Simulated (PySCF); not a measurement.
# O, O⁺, O²⁺, O³⁺: ionisation energies in aug-cc-pVDZ-DK, part 3 of 4

Wanted: the ionisation energy of oxygen, up a ladder of methods.

PySCF 2.14.0; aug-cc-pVDZ-DK, the spin-free X2C one-electron Hamiltonian (Gaussian nucleus). The scripts are equivalent inputs of a driver's runs. Earlier steps stand in the parts before.

### 6 O²⁺

Level: UHF.

input.py reads:

```python
from pyscf import gto, scf, dft, mp, cc
import basis_set_exchange as bse
mol = gto.M(atom="O 0 0 0", charge=2, spin=2, symmetry="D2h",
            basis=gto.basis.parse(bse.get_basis("aug-cc-pVDZ-DK", elements=["O"], fmt="nwchem")),
            nucmod="G")
mf = scf.UHF(mol).sfx2c1e()
mf.irrep_nelec = {'Ag': (2, 2), 'B1u': (1, 0), 'B2u': (1, 0)}
mf.kernel()
```

Output:

```text
damping factor = 0
level_shift factor = 0
DIIS = <class 'pyscf.scf.diis.CDIIS'>
diis_start_cycle = 1
diis_space = 10
diis_damp = 0
SCF conv_tol = 1e-09
SCF conv_tol_grad = None
number electrons alpha = 4  beta = 2
cycle= 1 E= -73.1360465758249  delta_E= -0.00346  |g|= 0.0233  |ddm|= 0.0468
cycle= 2 E= -73.1362193990817  delta_E= -0.000173  |g|= 0.00523  |ddm|= 0.0102
cycle= 3 E= -73.1362290880628  delta_E= -9.69e-06  |g|= 9.6e-05  |ddm|= 0.00299
cycle= 4 E= -73.1362290926504  delta_E= -4.59e-09  |g|= 5.04e-06  |ddm|= 0.000105
cycle= 5 E= -73.1362290926629  delta_E= -1.25e-11  |g|= 7.98e-07  |ddm|= 1.32e-05
converged SCF energy = -73.1362290926629  <S^2> = 2.0045616  2S+1 = 3.0030395
```

It used 0.07 s of CPU time after the integrals (shared host).

The occupied shells:

```
shell  electrons  mean orbital energy (eV)  spread (eV)  rms radius (bohr)
 1s α          1                   -608.20            0              0.230
 1s β          1                   -605.34            0              0.230
 2s α          1                   -72.848            0               1.14
 2s β          1                   -62.451            0               1.14
 2p α          2                   -55.715            0               1.10
```

⟨S²⟩ = 2.005, ⟨L²⟩ = 2.01.

Spin-orbit constants on these orbitals (cm⁻¹; bare nucleus, screened nucleus, mean field): 2p 316.6, 237.4, 203.7. To first order in LS coupling the lowest level has J = 0 and lies 0.0253 eV below the centre of the term.

Level: LDA.

input.py, as changed from the run before:

```diff
@@ -5,3 +5,3 @@
             nucmod="G")
-mf = scf.UHF(mol).sfx2c1e()
+mf = dft.UKS(mol, xc="LDA,VWN").sfx2c1e()
 mf.irrep_nelec = {'Ag': (2, 2), 'B1u': (1, 0), 'B2u': (1, 0)}
```

Output:

```text
damping factor = 0
level_shift factor = 0
DIIS = <class 'pyscf.scf.diis.CDIIS'>
diis_start_cycle = 1
diis_space = 10
diis_damp = 0
SCF conv_tol = 1e-09
SCF conv_tol_grad = None
number electrons alpha = 4  beta = 2
XC functionals = LDA,VWN
    P. A. M. Dirac.,  Math. Proc. Cambridge Philos. Soc. 26, 376 (1930)
    F. Bloch.,  Z. Phys. 57, 545 (1929)
    S. H. Vosko, L. Wilk, and M. Nusair.,  Can. J. Phys. 58, 1200 (1980)
cycle= 1 E= -72.7335570500955  delta_E= -0.0028  |g|= 0.00858  |ddm|= 0.173
cycle= 2 E= -72.7335823202309  delta_E= -2.53e-05  |g|= 0.00226  |ddm|= 0.032
cycle= 3 E= -72.733584402477  delta_E= -2.08e-06  |g|= 9.22e-05  |ddm|= 0.00714
cycle= 4 E= -72.7335844057729  delta_E= -3.3e-09  |g|= 9.16e-07  |ddm|= 0.000288
cycle= 5 E= -72.7335844057733  delta_E= -3.98e-13  |g|= 9.5e-09  |ddm|= 2.31e-06
converged SCF energy = -72.7335844057733  <S^2> = 2.0011123  2S+1 = 3.0007414
```

CPU time 0.07 s on a shared host, the integrals not counted.

Level: PBE.

input.py, as changed from the run before:

```diff
@@ -5,3 +5,3 @@
             nucmod="G")
-mf = dft.UKS(mol, xc="LDA,VWN").sfx2c1e()
+mf = dft.UKS(mol, xc="PBE").sfx2c1e()
 mf.irrep_nelec = {'Ag': (2, 2), 'B1u': (1, 0), 'B2u': (1, 0)}
```

Output:

```text
damping factor = 0
level_shift factor = 0
DIIS = <class 'pyscf.scf.diis.CDIIS'>
diis_start_cycle = 1
diis_space = 10
diis_damp = 0
SCF conv_tol = 1e-09
SCF conv_tol_grad = None
number electrons alpha = 4  beta = 2
XC functionals = PBE
    J. P. Perdew, K. Burke, and M. Ernzerhof.,  Phys. Rev. Lett. 77, 3865 (1996)
    J. P. Perdew, K. Burke, and M. Ernzerhof.,  Phys. Rev. Lett. 78, 1396 (1997)
    J. P. Perdew, K. Burke, and M. Ernzerhof.,  Phys. Rev. Lett. 77, 3865 (1996)
    J. P. Perdew, K. Burke, and M. Ernzerhof.,  Phys. Rev. Lett. 78, 1396 (1997)
cycle= 1 E= -73.2304695262322  delta_E= -0.00269  |g|= 0.00752  |ddm|= 0.156
cycle= 2 E= -73.2304883971841  delta_E= -1.89e-05  |g|= 0.00122  |ddm|= 0.0176
cycle= 3 E= -73.2304889440334  delta_E= -5.47e-07  |g|= 0.000291  |ddm|= 0.00407
cycle= 4 E= -73.2304889783428  delta_E= -3.43e-08  |g|= 2.43e-06  |ddm|= 0.00088
cycle= 5 E= -73.2304889783452  delta_E= -2.37e-12  |g|= 4.57e-08  |ddm|= 9.21e-06
converged SCF energy = -73.2304889783452  <S^2> = 2.0013463  2S+1 = 3.0008974
```

CPU time 0.1 s on a shared host, the integrals not counted.

Level: PBE0.

input.py, as changed from the run before:

```diff
@@ -5,3 +5,3 @@
             nucmod="G")
-mf = dft.UKS(mol, xc="PBE").sfx2c1e()
+mf = dft.UKS(mol, xc="PBE0").sfx2c1e()
 mf.irrep_nelec = {'Ag': (2, 2), 'B1u': (1, 0), 'B2u': (1, 0)}
```

Output:

```text
damping factor = 0
level_shift factor = 0
DIIS = <class 'pyscf.scf.diis.CDIIS'>
diis_start_cycle = 1
diis_space = 10
diis_damp = 0
SCF conv_tol = 1e-09
SCF conv_tol_grad = None
number electrons alpha = 4  beta = 2
XC functionals = PBE0
    C. Adamo and V. Barone.,  J. Chem. Phys. 110, 6158 (1999)
    M. Ernzerhof and G. E. Scuseria.,  J. Chem. Phys. 110, 5029 (1999)
cycle= 1 E= -73.2458998549093  delta_E= -0.00239  |g|= 0.00986  |ddm|= 0.122
cycle= 2 E= -73.2459341129996  delta_E= -3.43e-05  |g|= 0.0013  |ddm|= 0.0154
cycle= 3 E= -73.2459347288753  delta_E= -6.16e-07  |g|= 5.14e-05  |ddm|= 0.00207
cycle= 4 E= -73.2459347299051  delta_E= -1.03e-09  |g|= 1.66e-06  |ddm|= 0.000165
cycle= 5 E= -73.2459347299062  delta_E= -1.11e-12  |g|= 6.04e-08  |ddm|= 4.71e-06
converged SCF energy = -73.2459347299062  <S^2> = 2.0018446  2S+1 = 3.0012294
```

CPU time 0.11 s on a shared host, the integrals not counted.

Level: r2SCAN.

input.py, as changed from the run before:

```diff
@@ -5,3 +5,3 @@
             nucmod="G")
-mf = dft.UKS(mol, xc="PBE0").sfx2c1e()
+mf = dft.UKS(mol, xc="R2SCAN").sfx2c1e()
 mf.irrep_nelec = {'Ag': (2, 2), 'B1u': (1, 0), 'B2u': (1, 0)}
```

Output:

```text
damping factor = 0
level_shift factor = 0
DIIS = <class 'pyscf.scf.diis.CDIIS'>
diis_start_cycle = 1
diis_space = 10
diis_damp = 0
SCF conv_tol = 1e-09
SCF conv_tol_grad = None
number electrons alpha = 4  beta = 2
XC functionals = R2SCAN
    J. W. Furness, A. D. Kaplan, J. Ning, J. P. Perdew, and J. Sun.,  J. Phys. Chem. Lett. 11, 8208-8215 (2020)
    J. W. Furness, A. D. Kaplan, J. Ning, J. P. Perdew, and J. Sun.,  J. Phys. Chem. Lett. 11, 9248-9248 (2020)
    J. W. Furness, A. D. Kaplan, J. Ning, J. P. Perdew, and J. Sun.,  J. Phys. Chem. Lett. 11, 8208-8215 (2020)
    J. W. Furness, A. D. Kaplan, J. Ning, J. P. Perdew, and J. Sun.,  J. Phys. Chem. Lett. 11, 9248-9248 (2020)
cycle= 1 E= -73.2833980150965  delta_E= -0.00284  |g|= 0.0107  |ddm|= 0.0852
cycle= 2 E= -73.2834363511449  delta_E= -3.83e-05  |g|= 0.00132  |ddm|= 0.0076
cycle= 3 E= -73.2834369665883  delta_E= -6.15e-07  |g|= 5.45e-05  |ddm|= 0.00118
cycle= 4 E= -73.2834369677603  delta_E= -1.17e-09  |g|= 3.34e-06  |ddm|= 0.000172
cycle= 5 E= -73.283436967766  delta_E= -5.67e-12  |g|= 1.33e-07  |ddm|= 6.87e-06
converged SCF energy = -73.283436967766  <S^2> = 2.0028853  2S+1 = 3.0019229
```

CPU time 0.2 s on a shared host, the integrals not counted.

Level: M06.

input.py, as changed from the run before:

```diff
@@ -5,3 +5,3 @@
             nucmod="G")
-mf = dft.UKS(mol, xc="R2SCAN").sfx2c1e()
+mf = dft.UKS(mol, xc="M06").sfx2c1e()
 mf.irrep_nelec = {'Ag': (2, 2), 'B1u': (1, 0), 'B2u': (1, 0)}
```

Output:

```text
damping factor = 0
level_shift factor = 0
DIIS = <class 'pyscf.scf.diis.CDIIS'>
diis_start_cycle = 1
diis_space = 10
diis_damp = 0
SCF conv_tol = 1e-09
SCF conv_tol_grad = None
number electrons alpha = 4  beta = 2
XC functionals = M06
    Y. Zhao and D. G. Truhlar.,  Theor. Chem. Acc. 120, 215 (2008)
    Y. Zhao and D. G. Truhlar.,  Theor. Chem. Acc. 120, 215 (2008)
cycle= 1 E= -73.2796586202776  delta_E= -0.00131  |g|= 0.00374  |ddm|= 0.0964
cycle= 2 E= -73.2796642807237  delta_E= -5.66e-06  |g|= 0.00093  |ddm|= 0.0112
cycle= 3 E= -73.2796649960833  delta_E= -7.15e-07  |g|= 0.00443  |ddm|= 0.00232
cycle= 4 E= -73.2796646151624  delta_E= 3.81e-07  |g|= 0.00105  |ddm|= 0.00139
cycle= 5 E= -73.2796648643001  delta_E= -2.49e-07  |g|= 0.00143  |ddm|= 0.000294
cycle= 6 E= -73.2796652208776  delta_E= -3.57e-07  |g|= 0.00182  |ddm|= 0.000308
cycle= 7 E= -73.2796650441336  delta_E= 1.77e-07  |g|= 0.00165  |ddm|= 0.000143
cycle= 8 E= -73.2796649500284  delta_E= 9.41e-08  |g|= 0.00151  |ddm|= 8.55e-05
cycle= 9 E= -73.279664357785  delta_E= 5.92e-07  |g|= 0.00084  |ddm|= 0.000753
cycle= 10 E= -73.2796637995395  delta_E= 5.58e-07  |g|= 0.000723  |ddm|= 0.00107
[... 95 lines left out ...]
cycle= 41 E= -73.279661275461  delta_E= 2.12e-06  |g|= 0.00184  |ddm|= 0.0026
cycle= 42 E= -73.2796638902748  delta_E= -2.61e-06  |g|= 0.000672  |ddm|= 0.00383
cycle= 43 E= -73.279664110925  delta_E= -2.21e-07  |g|= 0.000734  |ddm|= 0.000408
cycle= 44 E= -73.2796652328819  delta_E= -1.12e-06  |g|= 0.00179  |ddm|= 0.0016
cycle= 45 E= -73.2796642364689  delta_E= 9.96e-07  |g|= 0.000764  |ddm|= 0.00144
cycle= 46 E= -73.2796644793443  delta_E= -2.43e-07  |g|= 0.000906  |ddm|= 0.000526
cycle= 47 E= -73.2796638571285  delta_E= 6.22e-07  |g|= 0.000686  |ddm|= 0.00129
cycle= 48 E= -73.2796644631595  delta_E= -6.06e-07  |g|= 0.000891  |ddm|= 0.00135
cycle= 49 E= -73.2796652352008  delta_E= -7.72e-07  |g|= 0.00179  |ddm|= 0.000883
cycle= 50 E= -73.2796653453505  delta_E= -1.1e-07  |g|= 0.00174  |ddm|= 7.48e-05
[... the stored log ends here ...]
```

It used 5.7 s of CPU time after the integrals (shared host).

This run did not converge, so its energy enters no difference.

Level: BLYP.

input.py, as changed from the run before:

```diff
@@ -5,3 +5,3 @@
             nucmod="G")
-mf = dft.UKS(mol, xc="M06").sfx2c1e()
+mf = dft.UKS(mol, xc="BLYP").sfx2c1e()
 mf.irrep_nelec = {'Ag': (2, 2), 'B1u': (1, 0), 'B2u': (1, 0)}
```

Output:

```text
damping factor = 0
level_shift factor = 0
DIIS = <class 'pyscf.scf.diis.CDIIS'>
diis_start_cycle = 1
diis_space = 10
diis_damp = 0
SCF conv_tol = 1e-09
SCF conv_tol_grad = None
number electrons alpha = 4  beta = 2
XC functionals = BLYP
    A. D. Becke.,  Phys. Rev. A 38, 3098 (1988)
    C. Lee, W. Yang, and R. G. Parr.,  Phys. Rev. B 37, 785 (1988)
    B. Miehlich, A. Savin, H. Stoll, and H. Preuss.,  Chem. Phys. Lett. 157, 200 (1989)
cycle= 1 E= -73.3089194433753  delta_E= -0.00231  |g|= 0.00619  |ddm|= 0.144
cycle= 2 E= -73.3089318275081  delta_E= -1.24e-05  |g|= 0.00106  |ddm|= 0.014
cycle= 3 E= -73.3089322445897  delta_E= -4.17e-07  |g|= 0.000249  |ddm|= 0.00367
cycle= 4 E= -73.3089322695874  delta_E= -2.5e-08  |g|= 3.04e-06  |ddm|= 0.000748
cycle= 5 E= -73.3089322695944  delta_E= -7.02e-12  |g|= 1.84e-07  |ddm|= 7.66e-06
converged SCF energy = -73.3089322695944  <S^2> = 2.0013622  2S+1 = 3.000908
```

It used 0.11 s of CPU time after the integrals (shared host).

Level: HSE06.

input.py, as changed from the run before:

```diff
@@ -5,3 +5,3 @@
             nucmod="G")
-mf = dft.UKS(mol, xc="BLYP").sfx2c1e()
+mf = dft.UKS(mol, xc="HSE06").sfx2c1e()
 mf.irrep_nelec = {'Ag': (2, 2), 'B1u': (1, 0), 'B2u': (1, 0)}
```

Output:

```text
damping factor = 0
level_shift factor = 0
DIIS = <class 'pyscf.scf.diis.CDIIS'>
diis_start_cycle = 1
diis_space = 10
diis_damp = 0
SCF conv_tol = 1e-09
SCF conv_tol_grad = None
number electrons alpha = 4  beta = 2
XC functionals = HSE06
    J. Heyd, G. E. Scuseria, and M. Ernzerhof.,  J. Chem. Phys. 118, 8207 (2003)
    J. Heyd, G. E. Scuseria, and M. Ernzerhof.,  J. Chem. Phys. 124, 219906 (2006)
    A. V. Krukau, O. A. Vydrov, A. F. Izmaylov, and G. E. Scuseria.,  J. Chem. Phys. 125, 224106 (2006)
cycle= 1 E= -73.2529916205472  delta_E= -0.0024  |g|= 0.00932  |ddm|= 0.123
cycle= 2 E= -73.2530217893688  delta_E= -3.02e-05  |g|= 0.00116  |ddm|= 0.0143
cycle= 3 E= -73.2530222645742  delta_E= -4.75e-07  |g|= 6.41e-05  |ddm|= 0.00176
cycle= 4 E= -73.2530222662102  delta_E= -1.64e-09  |g|= 1.37e-06  |ddm|= 0.000203
cycle= 5 E= -73.2530222662109  delta_E= -7.39e-13  |g|= 7.84e-08  |ddm|= 4.89e-06
converged SCF energy = -73.2530222662109  <S^2> = 2.0018469  2S+1 = 3.001231
```

It used 0.22 s of CPU time after the integrals (shared host).

Level: wB97X.

input.py, as changed from the run before:

```diff
@@ -5,3 +5,3 @@
             nucmod="G")
-mf = dft.UKS(mol, xc="HSE06").sfx2c1e()
+mf = dft.UKS(mol, xc="WB97X").sfx2c1e()
 mf.irrep_nelec = {'Ag': (2, 2), 'B1u': (1, 0), 'B2u': (1, 0)}
```

Output:

```text
damping factor = 0
level_shift factor = 0
DIIS = <class 'pyscf.scf.diis.CDIIS'>
diis_start_cycle = 1
diis_space = 10
diis_damp = 0
SCF conv_tol = 1e-09
SCF conv_tol_grad = None
number electrons alpha = 4  beta = 2
XC functionals = WB97X
    J.-D. Chai and M. Head-Gordon.,  J. Chem. Phys. 128, 084106 (2008)
cycle= 1 E= -73.3127621039535  delta_E= -0.00164  |g|= 0.0108  |ddm|= 0.0574
cycle= 2 E= -73.3127993534897  delta_E= -3.72e-05  |g|= 0.00177  |ddm|= 0.00856
cycle= 3 E= -73.3128004573351  delta_E= -1.1e-06  |g|= 3.16e-05  |ddm|= 0.00171
cycle= 4 E= -73.31280045777  delta_E= -4.35e-10  |g|= 1.65e-06  |ddm|= 3.17e-05
converged SCF energy = -73.31280045777  <S^2> = 2.0022445  2S+1 = 3.001496
```

It used 0.11 s of CPU time after the integrals (shared host).

### 7 O²⁺, continued

Level: ROHF.

Output:

```text
damping factor = 0
level_shift factor = 0
DIIS = <class 'pyscf.scf.diis.CDIIS'>
diis_start_cycle = 1
diis_space = 10
diis_damp = 0
SCF conv_tol = 1e-09
SCF conv_tol_grad = None
irrep_nelec {'Ag': (2, 2), 'B1g': (0, 0), 'B2g': (0, 0), 'B3g': (0, 0), 'B1u': (1, 0), 'B2u': (1, 0), 'B3u': (0, 0)}
HOMO (B1u) = -1.5169590238355  LUMO (B3u) = -1.17566402371718
cycle= 1 E= -73.130421289125  delta_E= 0.00581  |g|= 0.0185  |ddm|= 0.339
HOMO (B1u) = -1.51740513336336  LUMO (B3u) = -1.17614770235206
cycle= 2 E= -73.1304955347481  delta_E= -7.42e-05  |g|= 0.0032  |ddm|= 0.0284
HOMO (B1u) = -1.51758548576838  LUMO (B3u) = -1.17599619514658
cycle= 3 E= -73.1304979360469  delta_E= -2.4e-06  |g|= 0.000126  |ddm|= 0.00698
HOMO (B1u) = -1.51737605134085  LUMO (B3u) = -1.17581915052659
cycle= 4 E= -73.1304979443128  delta_E= -8.27e-09  |g|= 2.48e-05  |ddm|= 0.00024
HOMO (B1u) = -1.51739502206207  LUMO (B3u) = -1.17583378373259
cycle= 5 E= -73.1304979446019  delta_E= -2.89e-10  |g|= 1.66e-06  |ddm|= 4.55e-05
converged SCF energy = -73.1304979446019
```

It used 0.01 s of CPU time after the integrals (shared host).

Restricted open-shell Hartree-Fock on the same occupation, started from the unrestricted density.

Level: MP2 (valence).

input.py, as its differences from that of step 6:

```diff
@@ -5,4 +5,5 @@
             nucmod="G")
-mf = dft.UKS(mol, xc="WB97X").sfx2c1e()
+mf = scf.UHF(mol).sfx2c1e()
 mf.irrep_nelec = {'Ag': (2, 2), 'B1u': (1, 0), 'B2u': (1, 0)}
 mf.kernel()
+mp.UMP2(mf, frozen=1).kernel()
```

The driver printed no log here.

With 4 electrons correlated, the MP2 correlation energy is -0.05632 hartree (-0.00794 same spin, -0.04838 opposite spin); the SCS form gives -0.06070. Largest pairs of shells: 2s-2p -0.0327, 2s-2s -0.0189, 2p-2p -0.0047.

(Continued in part 4 of 4.)
